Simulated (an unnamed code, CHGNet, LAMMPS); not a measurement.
Ladder of methods for the cohesive energy of bcc Mo

Reference value: 6.84 eV/atom (measured, finite-temperature (and zero-point) corrections as in the cited sets; as tabulated in Jana et al. (2018), arXiv:1807.00350).

**Question.** What do Lennard-Jones uff-vdw, CHGNet 0.3.0, LDA, PBE, PBE-D3(BJ), r²SCAN, HSE06 give, and how far is each from the reference?

**Answer.** 
| level (code) | value (eV/atom) | cell (Å³/atom) | error (eV/atom) |
|---|---|---|---|
| Lennard-Jones uff-vdw (LAMMPS) | 0.02 | 18.91 | -6.82 |
| CHGNet 0.3.0 (CHGNet) | 6.13 | 15.91 | -0.71 |
| LDA (unnamed code) | 8.10 | 15.06 | +1.26 |
| PBE (unnamed code) | 6.31 | 15.79 | -0.53 |
| PBE-D3(BJ) (unnamed code) | 7.03 | 15.34 | +0.19 |
| r²SCAN (unnamed code) | 5.63 | 15.64 | -1.21 |
| HSE06 (unnamed code) | 5.27 | 15.43 | -1.57 |

Leaving aside Lennard-Jones uff-vdw, CHGNet 0.3.0, which can be fitted to such values or carry a doubt: Closest of these to the reference: PBE-D3(BJ) (+0.19 eV/atom). HSE06 (-1.57 eV/atom) lies farthest from it. Every level misses the reference by more than 0.1 eV/atom.

Lennard-Jones uff-vdw: this is a force field's van der Waals term alone, without bonds or charges. Lennard-Jones uff-vdw: pair potentials favour close packing, so symmetry can be all that holds this lattice. CHGNet 0.3.0: free atoms can lie outside what these potentials were trained on. CHGNet 0.3.0: the energies of CHGNet 0.3.0 hold corrections fitted to measured formation enthalpies. The free atom has six unpaired electrons at every density-functional level, HSE06 included. Each level is taken at its own relaxed cell. Cutoffs and k meshes differ between the levels. The unnamed code's density-functional and Hartree–Fock values are scalar-relativistic unless marked +SOC, with PAW data made under PBE.

Machine-learned potentials (CHGNet 0.3.0) are trained on DFT data, which may include these solids.

Differences are worked out from the printed values.

The unnamed code is a program for electronic structure.
